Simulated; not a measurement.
In plane-wave PAW HSE06, SrO in the rock salt structure (Fm-3m) relaxes to a = 5.153 Å. Sr has 6 nearest neighbours from 2.58 Å (octahedral); O has 6 nearest neighbours from 2.58 Å (octahedral).

It is gapped at this level: 4.79 eV (indirect). The valence maximum lies at Γ and the conduction minimum at X (3 equivalent valleys). Gap from HSE06 with spin–orbit coupling: 4.77 eV (at the special points and the edges found without it).

An equation-of-state fit gives a bulk modulus of 92.5 GPa. Bader charges are Sr +1.54, O -1.54 e.

Measured, for comparison: a (Å) 5.160 [room temperature; 300 K; as given in Juan A. Santana, Jaron T. Krogel, Paul R. C. Kent et al., The Journal of Chemical Physics (2016), arXiv:1608.06321] against 5.153; B₀ (GPa) 91.0 [room temperature; 300 K; as given in Juan A. Santana, Jaron T. Krogel, Paul R. C. Kent et al., The Journal of Chemical Physics (2016), arXiv:1608.06321] against 92.5. The calculation is for a static lattice.

The cell was relaxed with HSE06 under the symmetry of its start. The hybrid was solved on a coarse mesh, the path and, where they were found, the r²SCAN edge points; its band edges are the extreme levels among these. Scalar-relativistic: spin–orbit coupling is off unless named, which matters more the heavier the elements.

Potentials: the later of the program's two PAW sets.
